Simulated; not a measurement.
# SiH₃+ (singlet): from Hartree-Fock to the top rungs at distance Si1–H3 = 1.161 Å, aug-cc-pVDZ

Aim: climb from Hartree-Fock through coupled cluster and multireference methods for SiH₃+ (singlet) at one geometry and basis, and see what each rung misses.

Program: an electronic-structure code, Gaussian basis. Level of theory: aug-cc-pVDZ, core rule «outside noble gas», up to 5 orbitals frozen. These are calculated values, not measurements.

To be run: UHF; CCSD(T) on RHF; BCCD(T) on RHF; CISD; CCSDT(Q) on RHF; CCSDTQ on RHF; CASSCF and MRCISD+Q, 2 electrons in 2 orbitals; CASSCF and NEVPT2, 2 electrons in 2 orbitals; CASSCF and MRCISD+Q, 6 electrons in 7 orbitals; CASSCF and NEVPT4(SD), 6 electrons in 7 orbitals; CASSCF and NEVPT2, 6 electrons in 7 orbitals; Full CI.

6 further runs of the same task are left out: 6 for a known fault of the program.

**1. What is computed**

The geometry derives from a PBE0/def2-TZVP stationary point (not a proven minimum). One bond is set to the value named and the two fragments are kept rigid.

4 atoms, charge 1, spin multiplicity 1.

Atoms are counted from 1 here; the program's logs count them from 0.

Bond lengths: Si1–H2 1.472 Å, Si1–H3 1.161 Å, Si1–H4 1.472 Å. Angles: H2–Si1–H3 120.0°, H2–Si1–H4 120.0°, H3–Si1–H4 120.0°.

Geometry (Å):

```xyz
4
charge 1, multiplicity 1
Si   -0.0051    0.0087    0.0000
H     1.4668    0.0229   -0.0001
H    -0.5953    1.0085   -0.0023
H    -0.7288   -1.2732    0.0030
```

In the tables R marks a restricted determinant and U an unrestricted one; 'pair' is the active space of 2 electrons in 2 orbitals; 'valence' is the active space of 6 electrons in 7 orbitals; energies count from the table's Hartree-Fock row.

**2. UHF**

Contents of in.yaml:

```yaml
crystal:
  periodic: [false, false, false]
  atoms:
    - {symbol: Si, position_ang: [-0.005122, 0.008678, -0.000020]}
    - {symbol: H, position_ang: [1.466820, 0.022904, -0.000116]}
    - {symbol: H, position_ang: [-0.595313, 1.008473, -0.002311]}
    - {symbol: H, position_ang: [-0.728774, -1.273172, 0.002981]}
basis:
  gaussian: {orbitals: aug-cc-pVDZ}
total_charge: 1
magnetization: {spin_polarized: true, initial_magnetization: 0}
hamiltonian: {xc: hf}
output: {orbitals: {seedname: orbitals}}
```

Command:

```
$ dft run in.yaml --threads 1 --pin off --events-out ev --progress --plain --max-ram 4096MiB --backend cpu
```

Output:

```text
Functional definition: HF
  name "HF"
  cite "Fock, Z. Phys. 61, 126 (1930) doi:10.1007/BF01340294"
  parent pbe
  exchange = exact_x
  correlation = 0
626 factors; their error is unknown
mean field evaluation 1: about -7898.5537 eV, gradient 6.1e0 eV
mean field evaluation 2: about -7898.9010 eV, gradient 1.5e0 eV
mean field evaluation 4: about -7898.9276 eV, gradient 1.3e-1 eV
mean field evaluation 8: about -7899.2213 eV, gradient 5.7e-5 eV
mean field -7899.22127756 eV, -290.2910276660 hartree, gradient 5.9e-5 eV, S^2 0.000000; 0 other end points of the search recorded, 0 dependent functions left out
reference -7899.22127756 eV, -290.2910276660 hartree; 8, 8 occupied and 46, 46 virtual orbitals, 626 factors
Total energy: -7899.22127756 eV, -290.2910276660 hartree
```

It took 0.31 s on 1 thread of AMD EPYC 7R13, shared host.

From the report: ⟨S²⟩ of the determinant 0.000 (pure singlet: 0.00).

The unrestricted search falls back on the restricted solution.

**3. CCSD(T) on RHF**

in.yaml, as its differences from that of step 2:

```diff
@@ -10,4 +10,3 @@
 total_charge: 1
-magnetization: {spin_polarized: true, initial_magnetization: 0}
-hamiltonian: {xc: hf}
-output: {orbitals: {seedname: orbitals}}
+magnetization: {spin_polarized: false}
+correlation: {method: ccsd_t, electrons: outside_noble_gas}
```

The command is unchanged.

Output:

```text
Functional definition: HF
  name "HF"
  cite "Fock, Z. Phys. 61, 126 (1930) doi:10.1007/BF01340294"
  parent pbe
  exchange = exact_x
  correlation = 0
529 factors; integrals over basis functions are off by at most 9.0e-4 eV
mean field evaluation 1: about -7898.8480 eV, gradient 8.6e0 eV
mean field evaluation 2: about -7898.8474 eV, gradient 8.7e0 eV
mean field evaluation 4: about -7899.2210 eV, gradient 1.9e-1 eV
mean field evaluation 8: about -7899.2214 eV, gradient 1.3e-4 eV
mean field -7899.22137605 eV, -290.2910312855 hartree, gradient 2.7e-6 eV, S^2 0.000000; 0 other end points of the search recorded, 0 dependent functions left out
5 core orbitals not correlated: weight in the atoms' cores, before any rotation towards them, 1.000 or more for the frozen orbitals, at most 0.000 for the correlated occupied ones
reference -7899.22137605 eV, -290.2910312855 hartree; 3, 3 occupied and 46, 46 virtual orbitals, 529 factors
second order -2.33658469 eV of doubles, -0.00000000 eV of singles
cycle   1  -2.83003164 eV  change   -4.9e-1 eV  update   4.8e-2
cycle   2  -3.01075390 eV  change   -1.8e-1 eV  update   1.6e-2
cycle   3  -3.01174705 eV  change   -9.9e-4 eV  update   3.0e-3
cycle   4  -3.01171782 eV  change    2.9e-5 eV  update   7.4e-4
cycle   5  -3.01170747 eV  change    1.0e-5 eV  update   2.3e-4
cycle   6  -3.01168233 eV  change    2.5e-5 eV  update   5.1e-5
cycle   7  -3.01169733 eV  change   -1.5e-5 eV  update   1.3e-5
cycle   8  -3.01169874 eV  change   -1.4e-6 eV  update   4.3e-6
perturbative correction -0.03962940 eV, -0.0014563535 hartree
Total energy: -7902.27270419 eV, -290.4031655262 hartree
```

Run time: 0.52 s. Hardware: 1 thread of AMD EPYC 7R13, shared host.

From the report: correlation -3.0513 eV; T1 0.008; largest double amplitude 0.04.

**4. BCCD(T) on RHF**

in.yaml, as its differences from that of step 3:

```diff
@@ -11,2 +11,2 @@
 magnetization: {spin_polarized: false}
-correlation: {method: ccsd_t, electrons: outside_noble_gas}
+correlation: {method: bccd_t, electrons: outside_noble_gas}
```

Same command.

Output:

```text
Functional definition: HF
  name "HF"
  cite "Fock, Z. Phys. 61, 126 (1930) doi:10.1007/BF01340294"
  parent pbe
  exchange = exact_x
  correlation = 0
529 factors; integrals over basis functions are off by at most 9.0e-4 eV
mean field evaluation 1: about -7898.8480 eV, gradient 8.6e0 eV
mean field evaluation 2: about -7898.8474 eV, gradient 8.7e0 eV
mean field evaluation 4: about -7899.2210 eV, gradient 1.9e-1 eV
mean field evaluation 8: about -7899.2214 eV, gradient 1.3e-4 eV
mean field -7899.22137605 eV, -290.2910312855 hartree, gradient 2.7e-6 eV, S^2 0.000000; 0 other end points of the search recorded, 0 dependent functions left out
5 core orbitals not correlated: weight in the atoms' cores, before any rotation towards them, 1.000 or more for the frozen orbitals, at most 0.000 for the correlated occupied ones
reference -7899.22137605 eV, -290.2910312855 hartree; 3, 3 occupied and 46, 46 virtual orbitals, 529 factors
second order -2.33658469 eV of doubles, -0.00000000 eV of singles
cycle   1  -2.83330444 eV  change   -5.0e-1 eV  update   4.8e-2
cycle   2  -3.01153711 eV  change   -1.8e-1 eV  update   1.6e-2
cycle   3  -3.01108508 eV  change    4.5e-4 eV  update   3.0e-3
cycle   4  -3.01084495 eV  change    2.4e-4 eV  update   7.2e-4
cycle   5  -3.01076832 eV  change    7.7e-5 eV  update   2.3e-4
cycle   6  -3.01072850 eV  change    4.0e-5 eV  update   5.0e-5
cycle   7  -3.01074505 eV  change   -1.7e-5 eV  update   1.2e-5
cycle   8  -3.01074701 eV  change   -2.0e-6 eV  update   4.1e-6
perturbative correction -0.04073079 eV, -0.0014968291 hartree
Total energy: -7902.27285386 eV, -290.4031710264 hartree
```

Run time: 0.67 s. Hardware: 1 thread of AMD EPYC 7R13, shared host.

From the report: correlation -3.0515 eV; largest double amplitude 0.04.

**5. CISD**

in.yaml, as its differences from that of step 4:

```diff
@@ -10,3 +10,2 @@
 total_charge: 1
-magnetization: {spin_polarized: false}
-correlation: {method: bccd_t, electrons: outside_noble_gas}
+correlation: {active_space: {ras: {orbitals: [3, 0, 46], electrons: 6, max_holes: 2, max_particles: 2}, fixed_orbitals: true}}
```

The command is unchanged.

Output:

```text
Functional definition: HF
  name "HF"
  cite "Fock, Z. Phys. 61, 126 (1930) doi:10.1007/BF01340294"
  parent pbe
  exchange = exact_x
  correlation = 0
529 factors; integrals over basis functions are off by at most 9.0e-4 eV
mean field evaluation 1: about -7898.8480 eV, gradient 8.6e0 eV
mean field evaluation 2: about -7898.8474 eV, gradient 8.7e0 eV
mean field evaluation 4: about -7899.2210 eV, gradient 1.9e-1 eV
mean field evaluation 8: about -7899.2214 eV, gradient 1.3e-4 eV
mean field -7899.22137605 eV, -290.2910312855 hartree, gradient 2.7e-6 eV, S^2 0.000000; 0 other end points of the search recorded, 0 dependent functions left out
reference -7899.22137605 eV, -290.2910312855 hartree; 8, 8 occupied and 46, 46 virtual orbitals, 529 factors
state -7902.13838190 eV, -290.3982292732 hartree
Total energy: -7902.13838190 eV, -290.3982292732 hartree
```

It took 0.88 s on 1 thread of AMD EPYC 7R13, shared host.

From the report: 7,609 determinants.

**6. CCSDT(Q) on RHF**

in.yaml, as its differences from that of step 5:

```diff
@@ -10,2 +10,3 @@
 total_charge: 1
-correlation: {active_space: {ras: {orbitals: [3, 0, 46], electrons: 6, max_holes: 2, max_particles: 2}, fixed_orbitals: true}}
+magnetization: {spin_polarized: false}
+correlation: {method: ccsdt_q, electrons: outside_noble_gas}
```

The command is unchanged.

Output:

```text
Functional definition: HF
  name "HF"
  cite "Fock, Z. Phys. 61, 126 (1930) doi:10.1007/BF01340294"
  parent pbe
  exchange = exact_x
  correlation = 0
917 factors; integrals over basis functions are off by at most 1.3e-7 eV
mean field evaluation 1: about -7898.8479 eV, gradient 8.6e0 eV
mean field evaluation 2: about -7898.8474 eV, gradient 8.7e0 eV
mean field evaluation 4: about -7899.2211 eV, gradient 1.9e-1 eV
mean field evaluation 8: about -7899.2214 eV, gradient 1.3e-4 eV
mean field -7899.22139995 eV, -290.2910321638 hartree, gradient 2.8e-6 eV, S^2 0.000000; 0 other end points of the search recorded, 0 dependent functions left out
5 core orbitals not correlated: weight in the atoms' cores, before any rotation towards them, 1.000 or more for the frozen orbitals, at most 0.000 for the correlated occupied ones
reference -7899.22139995 eV, -290.2910321638 hartree; 3, 3 occupied and 46, 46 virtual orbitals, 917 factors
second order -2.33659408 eV of doubles, -0.00000000 eV of singles
cycle   1  -2.83002264 eV  change   -4.9e-1 eV  update   5.0e-2
cycle   2  -3.05288112 eV  change   -2.2e-1 eV  update   1.9e-2
cycle   3  -3.06089652 eV  change   -8.0e-3 eV  update   4.4e-3
cycle   4  -3.06291500 eV  change   -2.0e-3 eV  update   1.6e-3
cycle   5  -3.06265370 eV  change    2.6e-4 eV  update   4.3e-4
cycle   6  -3.06253349 eV  change    1.2e-4 eV  update   1.5e-4
cycle   7  -3.06259670 eV  change   -6.3e-5 eV  update   5.2e-5
cycle   8  -3.06260841 eV  change   -1.2e-5 eV  update   1.6e-5
cycle   9  -3.06260051 eV  change    7.9e-6 eV  update   4.9e-6
cycle  10  -3.06259984 eV  change    6.7e-7 eV  update   1.8e-6
cycle  11  -3.06260026 eV  change   -4.2e-7 eV  update   7.4e-7
perturbative correction -0.00083585 eV, -0.0000307170 hartree
Total energy: -7902.28483607 eV, -290.4036113646 hartree
```

Wall time 3.9 s (1 thread of AMD EPYC 7R13, shared host).

From the report: correlation -3.0634 eV; T1 0.008; largest double amplitude 0.04.

**7. CCSDTQ on RHF**

in.yaml, as its differences from that of step 6:

```diff
@@ -11,2 +11,2 @@
 magnetization: {spin_polarized: false}
-correlation: {method: ccsdt_q, electrons: outside_noble_gas}
+correlation: {method: ccsdtq, electrons: outside_noble_gas}
```

Command:

```
$ dft run in.yaml --threads 2 --pin off --events-out ev --progress --plain --max-ram 24576MiB --backend cuda --devices 0, --max-vram 18GiB
```

Output:

```text
Functional definition: HF
  name "HF"
  cite "Fock, Z. Phys. 61, 126 (1930) doi:10.1007/BF01340294"
  parent pbe
  exchange = exact_x
  correlation = 0
917 factors; integrals over basis functions are off by at most 1.3e-7 eV
mean field evaluation 1: about -7898.8479 eV, gradient 8.6e0 eV
mean field evaluation 2: about -7898.8474 eV, gradient 8.7e0 eV
mean field evaluation 4: about -7899.2211 eV, gradient 1.9e-1 eV
mean field evaluation 8: about -7899.2214 eV, gradient 1.3e-4 eV
mean field -7899.22139995 eV, -290.2910321638 hartree, gradient 2.8e-6 eV, S^2 0.000000; 0 other end points of the search recorded, 0 dependent functions left out
5 core orbitals not correlated: weight in the atoms' cores, before any rotation towards them, 1.000 or more for the frozen orbitals, at most 0.000 for the correlated occupied ones
reference -7899.22139995 eV, -290.2910321638 hartree; 3, 3 occupied and 46, 46 virtual orbitals, 917 factors
second order -2.33659408 eV of doubles, -0.00000000 eV of singles
cycle   1  -2.83002399 eV  change   -4.9e-1 eV  update   5.0e-2
cycle   2  -3.05404587 eV  change   -2.2e-1 eV  update   1.9e-2
cycle   3  -3.06065304 eV  change   -6.6e-3 eV  update   4.6e-3
cycle   4  -3.06372158 eV  change   -3.1e-3 eV  update   1.8e-3
cycle   5  -3.06376366 eV  change   -4.2e-5 eV  update   4.7e-4
cycle   6  -3.06361428 eV  change    1.5e-4 eV  update   1.6e-4
cycle   7  -3.06364511 eV  change   -3.1e-5 eV  update   6.2e-5
cycle   8  -3.06365919 eV  change   -1.4e-5 eV  update   2.0e-5
cycle   9  -3.06365211 eV  change    7.1e-6 eV  update   6.6e-6
cycle  10  -3.06365152 eV  change    5.9e-7 eV  update   2.4e-6
cycle  11  -3.06365178 eV  change   -2.6e-7 eV  update   1.1e-6
cycle  12  -3.06365207 eV  change   -2.9e-7 eV  update   4.6e-7
Total energy: -7902.28505202 eV, -290.4036193006 hartree
```

Wall time 13 s (1 × H100 (card shared with other runs) with 2 threads of AMD EPYC 7R13, shared host); peak host memory 0.79 GiB.

From the report: correlation -3.0637 eV; T1 0.008; largest double amplitude 0.04.

**8. CASSCF and MRCISD+Q, 2 electrons in 2 orbitals**

in.yaml, as its differences from that of step 7:

```diff
@@ -10,3 +10,2 @@
 total_charge: 1
-magnetization: {spin_polarized: false}
-correlation: {method: ccsdtq, electrons: outside_noble_gas}
+correlation: {method: fic_mrcisd_q, electrons: outside_noble_gas, active_space: {window: {electrons: 2, orbitals: 2}}}
```

The command is unchanged.

Output:

```text
Functional definition: HF
  name "HF"
  cite "Fock, Z. Phys. 61, 126 (1930) doi:10.1007/BF01340294"
  parent pbe
  exchange = exact_x
  correlation = 0
529 factors; integrals over basis functions are off by at most 9.0e-4 eV
mean field evaluation 1: about -7898.8480 eV, gradient 8.6e0 eV
mean field evaluation 2: about -7898.8474 eV, gradient 8.7e0 eV
mean field evaluation 4: about -7899.2211 eV, gradient 1.9e-1 eV
mean field evaluation 8: about -7899.2214 eV, gradient 1.3e-4 eV
mean field -7899.22137605 eV, -290.2910312855 hartree, gradient 2.8e-6 eV, S^2 0.000000; 0 other end points of the search recorded, 0 dependent functions left out
reference -7899.22137605 eV, -290.2910312855 hartree; 8, 8 occupied and 46, 46 virtual orbitals, 529 factors
state -7899.60978785 eV, -290.3053051556 hartree
contracted CI cycle   1: correlation 0.00000000 eV, 0.0000000000 hartree, residual 1.26e1 eV
contracted CI cycle   2: correlation -2.48826414 eV, -0.0914420207 hartree, residual 2.05e0 eV
contracted CI cycle   3: correlation -2.55823575 eV, -0.0940134299 hartree, residual 5.54e-1 eV
contracted CI cycle   4: correlation -2.56366568 eV, -0.0942129762 hartree, residual 1.70e-1 eV
contracted CI cycle   5: correlation -2.56415802 eV, -0.0942310693 hartree, residual 4.92e-2 eV
contracted CI cycle   6: correlation -2.56420343 eV, -0.0942327379 hartree, residual 1.61e-2 eV
contracted CI cycle   7: correlation -2.56420820 eV, -0.0942329133 hartree, residual 5.56e-3 eV
contracted CI cycle   8: correlation -2.56420875 eV, -0.0942329335 hartree, residual 1.99e-3 eV
contracted CI cycle   9: correlation -2.56420882 eV, -0.0942329361 hartree, residual 6.23e-4 eV
state -7899.60978785 eV, -290.3053051556 hartree; corrected -7902.30437006 eV, -290.4043292254 hartree
Total energy: -7902.30437006 eV, -290.4043292254 hartree
```

It took 16 s on 1 × H100 (card shared with other runs) with 2 threads of AMD EPYC 7R13, shared host; peak host memory 0.77 GiB.

From the report: 4 determinants; active occupations 1.98, 0.02.

(Continued in part 2 of 2.)
